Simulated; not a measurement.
# Si2 (triplet): PBE, r2SCAN over a scan of the distance Si1–Si2, cc-pVDZ

Aim: run Si2 (triplet) with these functionals over a scan of the distance Si1–Si2, and hold them against the top wave-function level at the same points.

The runs use an electronic-structure code, Gaussian basis; cc-pVDZ, all electrons in the functionals.

The runs, in order: PBE, r2SCAN, at 1.809 Å; 2.044 Å; 2.255 Å; 2.533 Å; 2.735 Å; 3.152 Å; 3.668 Å; 4.201 Å; 5.074 Å; 6.168 Å; 7.578 Å (not every functional at every point).

24 further runs of the same task are left out: 1 for a mislabelled method, 20 that didn't finish, 3 set aside as unsound or not needed.

### Step 1. The system

The geometry derives from a PBE0/def2-TZVP stationary point (not a proven minimum). One bond is set to the value named and the two fragments are kept rigid.

2 atoms, charge 0, spin multiplicity 3.

Atoms are counted from 1 here; the program's logs count them from 0.

Bond lengths: Si1–Si2 2.255 Å.

As a file:

```
Si    0.00000    0.00000    0.00000
Si    0.00000    0.00000    2.25471
```

No dispersion term is added.

The geometry shown and the zero of energy belong to the point 2.255 Å. The yardstick, UCCSDT(Q), and other wave-function levels (R restricted, U unrestricted, valence and pair active spaces) come from earlier runs.

### Step 2. PBE, 1.809 Å

Input file in.yaml:

```yaml
crystal:
  periodic: [false, false, false]
  atoms:
    - {symbol: Si, position_ang: [0.000000, 0.000000, 0.000000]}
    - {symbol: Si, position_ang: [0.000000, 0.000000, 1.809000]}
basis:
  gaussian: {orbitals: cc-pVDZ}
magnetization: {spin_polarized: true, initial_magnetization: 2}
hamiltonian: {xc: {name: PBE}}
output: {orbitals: {seedname: orbitals}}
```

Started as:

```console
> dft run in.yaml --threads 1 --pin off --events-out ev --progress --plain --max-ram 2393MiB
```

Standard output:

```text
Functional definition: PBE
  name "PBE"
  cite "Perdew, Burke & Ernzerhof, Phys. Rev. Lett. 77, 3865 (1996) doi:10.1103/PhysRevLett.77.3865"
  parent pbe
  parameter kappa = 0.804
  parameter beta = 0.06672455060314922
  exchange = pbe_x(kappa = kappa, mu = beta*pi^2/3)
  correlation = pbe_c(beta = beta)
370 factors; integrals over basis functions are off by at most 1.2e-3 eV
mean field evaluation 1: about -15740.3888 eV, gradient 1.1e1 eV
mean field evaluation 2: about -15740.2545 eV, gradient 1.2e1 eV
mean field evaluation 4: about -15741.6095 eV, gradient 2.0e-1 eV
mean field evaluation 8: about -15741.6100 eV, gradient 1.0e-3 eV
mean field evaluation 16: about -15741.5146 eV, gradient 2.7e0 eV
mean field evaluation 32: about -15741.4279 eV, gradient 3.2e0 eV
mean field -15741.60998686 eV, -578.4934969705 hartree, gradient 8.5e-6 eV, S^2 2.002500; 7 other end points of the search recorded, 0 dependent functions left out
reference -15741.61001289 eV, -578.4934979272 hartree; 15, 13 occupied and 21, 23 virtual orbitals, 370 factors
Total energy: -15741.61001289 eV, -578.4934979272 hartree
```

It took 1.7 s on 1 thread of Arm Neoverse V1, shared host.

From the report: ⟨S²⟩ of the determinant 2.002 (pure triplet: 2.00).

### Step 3. PBE, 2.044 Å

in.yaml, as its differences from that of step 2:

```diff
@@ -4,3 +4,3 @@
     - {symbol: Si, position_ang: [0.000000, 0.000000, 0.000000]}
-    - {symbol: Si, position_ang: [0.000000, 0.000000, 1.809000]}
+    - {symbol: Si, position_ang: [0.000000, 0.000000, 2.044000]}
 basis:
```

The command is unchanged.

Standard output:

```text
Functional definition: PBE
  name "PBE"
  cite "Perdew, Burke & Ernzerhof, Phys. Rev. Lett. 77, 3865 (1996) doi:10.1103/PhysRevLett.77.3865"
  parent pbe
  parameter kappa = 0.804
  parameter beta = 0.06672455060314922
  exchange = pbe_x(kappa = kappa, mu = beta*pi^2/3)
  correlation = pbe_c(beta = beta)
370 factors; integrals over basis functions are off by at most 9.9e-4 eV
mean field evaluation 1: about -15742.4441 eV, gradient 9.0e0 eV
mean field evaluation 2: about -15742.3153 eV, gradient 9.8e0 eV
mean field evaluation 4: about -15743.2801 eV, gradient 2.5e-1 eV
mean field evaluation 8: about -15743.2805 eV, gradient 1.3e-3 eV
mean field evaluation 16: about -15739.1886 eV, gradient 4.2e0 eV
mean field evaluation 32: about -15743.0001 eV, gradient 4.0e-1 eV
mean field -15743.28048010 eV, -578.5548864647 hartree, gradient 9.5e-6 eV, S^2 2.002771; 6 other end points of the search recorded, 0 dependent functions left out
reference -15743.28050636 eV, -578.5548874301 hartree; 15, 13 occupied and 21, 23 virtual orbitals, 370 factors
Total energy: -15743.28050636 eV, -578.5548874301 hartree
```

Wall time 2 s (1 thread of Arm Neoverse V1, shared host).

From the report: ⟨S²⟩ of the determinant 2.003 (pure triplet: 2.00).

### Step 4. PBE, 2.255 Å

in.yaml, as its differences from that of step 3:

```diff
@@ -4,3 +4,3 @@
     - {symbol: Si, position_ang: [0.000000, 0.000000, 0.000000]}
-    - {symbol: Si, position_ang: [0.000000, 0.000000, 2.044000]}
+    - {symbol: Si, position_ang: [0.000000, 0.000000, 2.254714]}
 basis:
```

Launched as before.

Standard output:

```text
Functional definition: PBE
  name "PBE"
  cite "Perdew, Burke & Ernzerhof, Phys. Rev. Lett. 77, 3865 (1996) doi:10.1103/PhysRevLett.77.3865"
  parent pbe
  parameter kappa = 0.804
  parameter beta = 0.06672455060314922
  exchange = pbe_x(kappa = kappa, mu = beta*pi^2/3)
  correlation = pbe_c(beta = beta)
370 factors; integrals over basis functions are off by at most 9.1e-4 eV
mean field evaluation 1: about -15743.1909 eV, gradient 5.4e0 eV
mean field evaluation 2: about -15743.3684 eV, gradient 4.0e0 eV
mean field evaluation 4: about -15743.5231 eV, gradient 1.0e-1 eV
mean field evaluation 8: about -15743.5220 eV, gradient 6.9e-4 eV
mean field evaluation 16: about -15743.2520 eV, gradient 3.7e0 eV
mean field evaluation 32: about -15743.2520 eV, gradient 3.7e0 eV
mean field -15743.52196252 eV, -578.5637607802 hartree, gradient 5.0e-6 eV, S^2 2.005482; 5 other end points of the search recorded, 0 dependent functions left out
reference -15743.52199023 eV, -578.5637617983 hartree; 15, 13 occupied and 21, 23 virtual orbitals, 370 factors
Total energy: -15743.52199023 eV, -578.5637617983 hartree
```

It took 2.2 s on 1 thread of Arm Neoverse V1, shared host.

From the report: ⟨S²⟩ of the determinant 2.005 (pure triplet: 2.00).

### Step 5. PBE, 2.533 Å

in.yaml, as its differences from that of step 4:

```diff
@@ -4,3 +4,3 @@
     - {symbol: Si, position_ang: [0.000000, 0.000000, 0.000000]}
-    - {symbol: Si, position_ang: [0.000000, 0.000000, 2.254714]}
+    - {symbol: Si, position_ang: [0.000000, 0.000000, 2.533000]}
 basis:
```

The command is unchanged.

Standard output:

```text
Functional definition: PBE
  name "PBE"
  cite "Perdew, Burke & Ernzerhof, Phys. Rev. Lett. 77, 3865 (1996) doi:10.1103/PhysRevLett.77.3865"
  parent pbe
  parameter kappa = 0.804
  parameter beta = 0.06672455060314922
  exchange = pbe_x(kappa = kappa, mu = beta*pi^2/3)
  correlation = pbe_c(beta = beta)
370 factors; integrals over basis functions are off by at most 1.3e-3 eV
mean field evaluation 1: about -15743.0933 eV, gradient 4.3e0 eV
mean field evaluation 2: about -15743.2254 eV, gradient 3.0e0 eV
mean field evaluation 4: about -15743.3143 eV, gradient 1.0e-1 eV
mean field evaluation 8: about -15743.3148 eV, gradient 1.4e-3 eV
mean field evaluation 16: about -15743.3148 eV, gradient 6.5e-6 eV
mean field evaluation 32: about -15742.9431 eV, gradient 3.6e-1 eV
mean field -15743.31482082 eV, -578.5561484630 hartree, gradient 6.4e-6 eV, S^2 2.005008; 5 other end points of the search recorded, 0 dependent functions left out
reference -15743.31484916 eV, -578.5561495044 hartree; 15, 13 occupied and 21, 23 virtual orbitals, 370 factors
Total energy: -15743.31484916 eV, -578.5561495044 hartree
```

Wall time 1.8 s (1 thread of Arm Neoverse V1, shared host).

From the report: ⟨S²⟩ of the determinant 2.005 (pure triplet: 2.00).

From 2.255 Å: +20.0 kJ/mol.

### Step 6. PBE, 2.735 Å

in.yaml, as its differences from that of step 5:

```diff
@@ -4,3 +4,3 @@
     - {symbol: Si, position_ang: [0.000000, 0.000000, 0.000000]}
-    - {symbol: Si, position_ang: [0.000000, 0.000000, 2.533000]}
+    - {symbol: Si, position_ang: [0.000000, 0.000000, 2.735000]}
 basis:
```

Launched as before.

Standard output:

```text
Functional definition: PBE
  name "PBE"
  cite "Perdew, Burke & Ernzerhof, Phys. Rev. Lett. 77, 3865 (1996) doi:10.1103/PhysRevLett.77.3865"
  parent pbe
  parameter kappa = 0.804
  parameter beta = 0.06672455060314922
  exchange = pbe_x(kappa = kappa, mu = beta*pi^2/3)
  correlation = pbe_c(beta = beta)
370 factors; integrals over basis functions are off by at most 1.3e-3 eV
mean field evaluation 1: about -15742.7287 eV, gradient 3.7e0 eV
mean field evaluation 2: about -15742.8362 eV, gradient 2.4e0 eV
mean field evaluation 4: about -15742.8971 eV, gradient 1.0e-1 eV
mean field evaluation 8: about -15742.8965 eV, gradient 3.1e-3 eV
mean field evaluation 16: about -15742.2471 eV, gradient 2.8e0 eV
mean field evaluation 32: about -15742.3658 eV, gradient 1.3e-4 eV
mean field evaluation 64: about -15742.8790 eV, gradient 1.0e0 eV
mean field -15742.89649994 eV, -578.5407754542 hartree, gradient 1.0e-5 eV, S^2 2.004540; 6 other end points of the search recorded, 0 dependent functions left out
reference -15742.89652874 eV, -578.5407765126 hartree; 15, 13 occupied and 21, 23 virtual orbitals, 370 factors
Total energy: -15742.89652874 eV, -578.5407765126 hartree
```

Run time: 2.1 s. Hardware: 1 thread of Arm Neoverse V1, shared host.

From the report: ⟨S²⟩ of the determinant 2.005 (pure triplet: 2.00).

From 2.255 Å: +60.3 kJ/mol.

### Step 7. PBE, 3.152 Å

in.yaml, as its differences from that of step 6:

```diff
@@ -4,3 +4,3 @@
     - {symbol: Si, position_ang: [0.000000, 0.000000, 0.000000]}
-    - {symbol: Si, position_ang: [0.000000, 0.000000, 2.735000]}
+    - {symbol: Si, position_ang: [0.000000, 0.000000, 3.152000]}
 basis:
```

Same command.

Standard output, cut to the lines that bear on the results:

```text
Functional definition: PBE
  name "PBE"
  cite "Perdew, Burke & Ernzerhof, Phys. Rev. Lett. 77, 3865 (1996) doi:10.1103/PhysRevLett.77.3865"
  parent pbe
[...]
370 factors; integrals over basis functions are off by at most 1.1e-3 eV
[...]
mean field -15741.89274317 eV, -578.5038880734 hartree, gradient 4.0e-6 eV, S^2 2.003599; 22 other end points of the search recorded, 0 dependent functions left out
reference -15741.89277314 eV, -578.5038891746 hartree; 15, 13 occupied and 21, 23 virtual orbitals, 370 factors
Total energy: -15741.89277314 eV, -578.5038891746 hartree
```

Run time: 7 s. Hardware: 1 thread of Arm Neoverse V1, shared host.

From the report: ⟨S²⟩ of the determinant 2.004 (pure triplet: 2.00).

From 2.255 Å: +157.2 kJ/mol.

### Step 8. PBE, 3.668 Å

in.yaml, as its differences from that of step 7:

```diff
@@ -4,3 +4,3 @@
     - {symbol: Si, position_ang: [0.000000, 0.000000, 0.000000]}
-    - {symbol: Si, position_ang: [0.000000, 0.000000, 3.152000]}
+    - {symbol: Si, position_ang: [0.000000, 0.000000, 3.668000]}
 basis:
```

Launched as before.

Standard output, cut to the lines that bear on the results:

```text
Functional definition: PBE
  name "PBE"
  cite "Perdew, Burke & Ernzerhof, Phys. Rev. Lett. 77, 3865 (1996) doi:10.1103/PhysRevLett.77.3865"
  parent pbe
[...]
372 factors; integrals over basis functions are off by at most 5.3e-4 eV
[...]
mean field -15740.83958348 eV, -578.4651851685 hartree, gradient 6.3e-7 eV, S^2 2.155847; 18 other end points of the search recorded, 0 dependent functions left out
reference -15740.83961431 eV, -578.4651863015 hartree; 15, 13 occupied and 21, 23 virtual orbitals, 372 factors
Total energy: -15740.83961431 eV, -578.4651863015 hartree
```

Wall time 8 s (1 thread of Arm Neoverse V1, shared host).

From the report: ⟨S²⟩ of the determinant 2.156 (pure triplet: 2.00).

From 2.255 Å: +258.8 kJ/mol.

### Step 9. PBE, 4.201 Å

in.yaml, as its differences from that of step 8:

```diff
@@ -4,3 +4,3 @@
     - {symbol: Si, position_ang: [0.000000, 0.000000, 0.000000]}
-    - {symbol: Si, position_ang: [0.000000, 0.000000, 3.668000]}
+    - {symbol: Si, position_ang: [0.000000, 0.000000, 4.201000]}
 basis:
```

Same command.

Standard output, cut to the lines that bear on the results:

```text
Functional definition: PBE
  name "PBE"
  cite "Perdew, Burke & Ernzerhof, Phys. Rev. Lett. 77, 3865 (1996) doi:10.1103/PhysRevLett.77.3865"
  parent pbe
[...]
372 factors; integrals over basis functions are off by at most 2.1e-4 eV
[...]
mean field -15740.32741542 eV, -578.4463633395 hartree, gradient 5.3e-6 eV, S^2 2.985687; 37 other end points of the search recorded, 0 dependent functions left out
reference -15740.32744651 eV, -578.4463644820 hartree; 15, 13 occupied and 21, 23 virtual orbitals, 372 factors
Total energy: -15740.32744651 eV, -578.4463644820 hartree
```

Run time: 27 s. Hardware: 1 thread of Arm Neoverse V1, shared host.

From the report: ⟨S²⟩ of the determinant 2.986 (pure triplet: 2.00). The determinant is far from a pure spin state, so its energy mixes those of several spin states (harmless only where they are near-degenerate, as at dissociation).

From 2.255 Å: +308.2 kJ/mol.

### Step 10. PBE, 5.074 Å

in.yaml, as its differences from that of step 9:

```diff
@@ -4,3 +4,3 @@
     - {symbol: Si, position_ang: [0.000000, 0.000000, 0.000000]}
-    - {symbol: Si, position_ang: [0.000000, 0.000000, 4.201000]}
+    - {symbol: Si, position_ang: [0.000000, 0.000000, 5.074000]}
 basis:
```

Same command.

Standard output, cut to the lines that bear on the results:

```text
Functional definition: PBE
  name "PBE"
  cite "Perdew, Burke & Ernzerhof, Phys. Rev. Lett. 77, 3865 (1996) doi:10.1103/PhysRevLett.77.3865"
  parent pbe
[...]
373 factors; integrals over basis functions are off by at most 9.5e-5 eV
[...]
mean field -15739.94243180 eV, -578.4322154525 hartree, gradient 2.5e-6 eV, S^2 3.006218; 31 other end points of the search recorded, 0 dependent functions left out
reference -15739.94246511 eV, -578.4322166766 hartree; 15, 13 occupied and 21, 23 virtual orbitals, 373 factors
Total energy: -15739.94246511 eV, -578.4322166766 hartree
```

It took 26 s on 1 thread of Arm Neoverse V1, shared host.

From the report: ⟨S²⟩ of the determinant 3.006 (pure triplet: 2.00). The determinant is far from a pure spin state, so its energy mixes those of several spin states (harmless only where they are near-degenerate, as at dissociation).

From 2.255 Å: +345.4 kJ/mol.

### Step 11. PBE, 6.168 Å

in.yaml, as its differences from that of step 10:

```diff
@@ -4,3 +4,3 @@
     - {symbol: Si, position_ang: [0.000000, 0.000000, 0.000000]}
-    - {symbol: Si, position_ang: [0.000000, 0.000000, 5.074000]}
+    - {symbol: Si, position_ang: [0.000000, 0.000000, 6.168000]}
 basis:
```

The command is unchanged.

Standard output, cut to the lines that bear on the results:

```text
Functional definition: PBE
  name "PBE"
  cite "Perdew, Burke & Ernzerhof, Phys. Rev. Lett. 77, 3865 (1996) doi:10.1103/PhysRevLett.77.3865"
  parent pbe
[...]
370 factors; integrals over basis functions are off by at most 2.1e-4 eV
[...]
mean field -15739.83237349 eV, -578.4281708841 hartree, gradient 3.7e-6 eV, S^2 3.012266; 29 other end points of the search recorded, 0 dependent functions left out
reference -15739.83240714 eV, -578.4281721209 hartree; 15, 13 occupied and 21, 23 virtual orbitals, 370 factors
Total energy: -15739.83240714 eV, -578.4281721209 hartree
```

It took 27 s on 1 thread of Arm Neoverse V1, shared host.

From the report: ⟨S²⟩ of the determinant 3.012 (pure triplet: 2.00). The determinant is far from a pure spin state, so its energy mixes those of several spin states (harmless only where they are near-degenerate, as at dissociation).

From 2.255 Å: +356.0 kJ/mol.

### Step 12. PBE, 7.578 Å

in.yaml, as its differences from that of step 11:

```diff
@@ -4,3 +4,3 @@
     - {symbol: Si, position_ang: [0.000000, 0.000000, 0.000000]}
-    - {symbol: Si, position_ang: [0.000000, 0.000000, 6.168000]}
+    - {symbol: Si, position_ang: [0.000000, 0.000000, 7.578000]}
 basis:
```

The command is unchanged.

Standard output, cut to the lines that bear on the results:

```text
Functional definition: PBE
  name "PBE"
  cite "Perdew, Burke & Ernzerhof, Phys. Rev. Lett. 77, 3865 (1996) doi:10.1103/PhysRevLett.77.3865"
  parent pbe
[...]
370 factors; integrals over basis functions are off by at most 9.6e-5 eV
[...]
mean field -15739.81505297 eV, -578.4275343669 hartree, gradient 7.8e-6 eV, S^2 3.012698; 27 other end points of the search recorded, 0 dependent functions left out
reference -15739.81509024 eV, -578.4275357363 hartree; 15, 13 occupied and 21, 23 virtual orbitals, 370 factors
Total energy: -15739.81509024 eV, -578.4275357363 hartree
```

It took 80 s on 1 thread of Arm Neoverse V1, shared host.

From the report: ⟨S²⟩ of the determinant 3.013 (pure triplet: 2.00). The determinant is far from a pure spin state, so its energy mixes those of several spin states (harmless only where they are near-degenerate, as at dissociation).

From 2.255 Å: +357.7 kJ/mol.

### Step 13. r2SCAN, 1.809 Å

Input file in.yaml:

```yaml
crystal:
  periodic: [false, false, false]
  atoms:
    - {symbol: Si, position_ang: [0.000000, 0.000000, 0.000000]}
    - {symbol: Si, position_ang: [0.000000, 0.000000, 1.809000]}
basis:
  gaussian: {orbitals: cc-pVDZ}
magnetization: {spin_polarized: true, initial_magnetization: 2}
hamiltonian: {xc: {name: r2SCAN}}
output: {forces: true}
```

Same command.

Standard output, cut to the lines that bear on the results:

```text
Functional definition: r2SCAN
  name "r2SCAN"
  cite "Furness, Kaplan, Ning, Perdew & Sun, J. Phys. Chem. Lett. 11, 8208 (2020) doi:10.1021/acs.jpclett.0c02405"
  cite "Furness, Kaplan, Ning, Perdew & Sun, J. Phys. Chem. Lett. 11, 9248 (2020) doi:10.1021/acs.jpclett.0c03077"
  parent r2scan
[...]
370 factors; integrals over basis functions are off by at most 1.2e-3 eV
[...]
mean field -15748.01449271 eV, -578.7288582194 hartree, gradient 1.4e-5 eV, S^2 2.004619; 9 other end points of the search recorded, 0 dependent functions left out
[...]
reference -15748.01450091 eV, -578.7288585208 hartree; 15, 13 occupied and 21, 23 virtual orbitals, 370 factors
Total energy: -15748.01450091 eV, -578.7288585208 hartree
Atom 0 at     0.000000     0.000000     0.000000 Å, force     0.000000     0.000000   -12.631313 eV/Å
Atom 1 at     0.000000     0.000000     1.809000 Å, force    -0.000000     0.000000    12.631313 eV/Å
Dipole moment:     0.000000    -0.000000     0.000000 e Å
```

Run time: 4.8 s. Hardware: 1 thread of Arm Neoverse V1, shared host.

From the report: ⟨S²⟩ of the determinant 2.005 (pure triplet: 2.00).

### Step 14. r2SCAN, 2.044 Å

Input file in.yaml:

```yaml
crystal:
  periodic: [false, false, false]
  atoms:
    - {symbol: Si, position_ang: [0.000000, 0.000000, 0.000000]}
    - {symbol: Si, position_ang: [0.000000, 0.000000, 2.044000]}
basis:
  gaussian: {orbitals: cc-pVDZ}
magnetization: {spin_polarized: true, initial_magnetization: 2}
hamiltonian: {xc: {name: r2SCAN}}
```

Launched as before.

Standard output, cut to the lines that bear on the results:

```text
Functional definition: r2SCAN
  name "r2SCAN"
  cite "Furness, Kaplan, Ning, Perdew & Sun, J. Phys. Chem. Lett. 11, 8208 (2020) doi:10.1021/acs.jpclett.0c02405"
  cite "Furness, Kaplan, Ning, Perdew & Sun, J. Phys. Chem. Lett. 11, 9248 (2020) doi:10.1021/acs.jpclett.0c03077"
  parent r2scan
[...]
370 factors; integrals over basis functions are off by at most 9.9e-4 eV
[...]
mean field -15749.64947953 eV, -578.7889428768 hartree, gradient 4.4e-6 eV, S^2 2.004941; 9 other end points of the search recorded, 0 dependent functions left out
reference -15749.64948786 eV, -578.7889431829 hartree; 15, 13 occupied and 21, 23 virtual orbitals, 370 factors
Total energy: -15749.64948786 eV, -578.7889431829 hartree
```

It took 6 s on 1 thread of Arm Neoverse V1, shared host.

From the report: ⟨S²⟩ of the determinant 2.005 (pure triplet: 2.00).

### Step 15. r2SCAN, 2.255 Å

Input file in.yaml:

```yaml
crystal:
  periodic: [false, false, false]
  atoms:
    - {symbol: Si, position_ang: [0.000000, 0.000000, 0.000000]}
    - {symbol: Si, position_ang: [0.000000, 0.000000, 2.254714]}
basis:
  gaussian: {orbitals: cc-pVDZ}
magnetization: {spin_polarized: true, initial_magnetization: 2}
hamiltonian: {xc: {name: r2SCAN}}
output: {forces: true}
```

Launched as before.

Standard output, cut to the lines that bear on the results:

```text
Functional definition: r2SCAN
  name "r2SCAN"
  cite "Furness, Kaplan, Ning, Perdew & Sun, J. Phys. Chem. Lett. 11, 8208 (2020) doi:10.1021/acs.jpclett.0c02405"
  cite "Furness, Kaplan, Ning, Perdew & Sun, J. Phys. Chem. Lett. 11, 9248 (2020) doi:10.1021/acs.jpclett.0c03077"
  parent r2scan
[...]
370 factors; integrals over basis functions are off by at most 9.1e-4 eV
[...]
mean field -15749.86796396 eV, -578.7969720317 hartree, gradient 4.4e-6 eV, S^2 2.010519; 5 other end points of the search recorded, 0 dependent functions left out
[...]
reference -15749.86797265 eV, -578.7969723509 hartree; 15, 13 occupied and 21, 23 virtual orbitals, 370 factors
Total energy: -15749.86797265 eV, -578.7969723509 hartree
Atom 0 at     0.000000     0.000000     0.000000 Å, force     0.000000     0.000000    -0.371170 eV/Å
Atom 1 at     0.000000     0.000000     2.254714 Å, force    -0.000000    -0.000000     0.371170 eV/Å
Dipole moment:     0.000000     0.000000    -0.000000 e Å
```

Run time: 6.5 s. Hardware: 1 thread of Arm Neoverse V1, shared host.

From the report: ⟨S²⟩ of the determinant 2.011 (pure triplet: 2.00).

### Step 16. r2SCAN, 2.533 Å

Input file in.yaml:

```yaml
crystal:
  periodic: [false, false, false]
  atoms:
    - {symbol: Si, position_ang: [0.000000, 0.000000, 0.000000]}
    - {symbol: Si, position_ang: [0.000000, 0.000000, 2.533000]}
basis:
  gaussian: {orbitals: cc-pVDZ}
magnetization: {spin_polarized: true, initial_magnetization: 2}
hamiltonian: {xc: {name: r2SCAN}}
```

The command is unchanged.

Standard output, cut to the lines that bear on the results:

```text
Functional definition: r2SCAN
  name "r2SCAN"
  cite "Furness, Kaplan, Ning, Perdew & Sun, J. Phys. Chem. Lett. 11, 8208 (2020) doi:10.1021/acs.jpclett.0c02405"
  cite "Furness, Kaplan, Ning, Perdew & Sun, J. Phys. Chem. Lett. 11, 9248 (2020) doi:10.1021/acs.jpclett.0c03077"
  parent r2scan
[...]
370 factors; integrals over basis functions are off by at most 1.3e-3 eV
[...]
mean field -15749.57728273 eV, -578.7862896935 hartree, gradient 8.3e-7 eV, S^2 2.009609; 6 other end points of the search recorded, 0 dependent functions left out
reference -15749.57729163 eV, -578.7862900204 hartree; 15, 13 occupied and 21, 23 virtual orbitals, 370 factors
Total energy: -15749.57729163 eV, -578.7862900204 hartree
```

It took 6 s on 1 thread of Arm Neoverse V1, shared host.

From the report: ⟨S²⟩ of the determinant 2.010 (pure triplet: 2.00).

From 2.255 Å: +28.0 kJ/mol.

(Continued in part 2 of 2.)
